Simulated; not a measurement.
In the unnamed program at the r²SCAN+D4 level (PAW), HgBr in the tetragonal phase (I4/mmm; Hg on 4e, Br on 4e) relaxes to a = 4.668 Å, c = 11.264 Å. Against the elements it lies at -0.50 eV/atom, with no fitted shifts.

It is gapped at this level: 2.33 eV (indirect). The screened hybrid HSE06 puts the gap at 2.89 eV. Gap from r²SCAN+D4 with spin–orbit coupling: 2.32 eV. The electron mass is 0.16, 0.91, 0.91 mₑ (principal values). The hole mass is 0.52, 0.62, 6.9 mₑ (principal values).

The bulk modulus is 18.1 GPa. Bader charges are Hg +0.45, Br -0.45 e.

Measured, for comparison: ΔH_f (eV/atom) -0.53 [room temperature; 298 K; as given in Amanda Wang, Ryan Kingsbury, Matthew McDermott et al., Scientific Reports (2021), doi:10.1038/s41598-021-94550-5] against -0.50. The calculation is for a static lattice.

The workflow started from a Materials Project entry (that database holds measured and hypothetical structures alike); the Crystallography Open Database files this formula in space group No. 139, but the cells were not matched. Whether it is the stable phase at ambient conditions was not checked. The cell was relaxed with r²SCAN+D4 under the symmetry of its start; its stability against distortions is not shown here. The references are the lowest solids computed at this level, not always the standard phases. Scalar-relativistic: spin–orbit coupling is off unless named, which matters more the heavier the elements.

Potentials: the later of the program's two PAW sets.
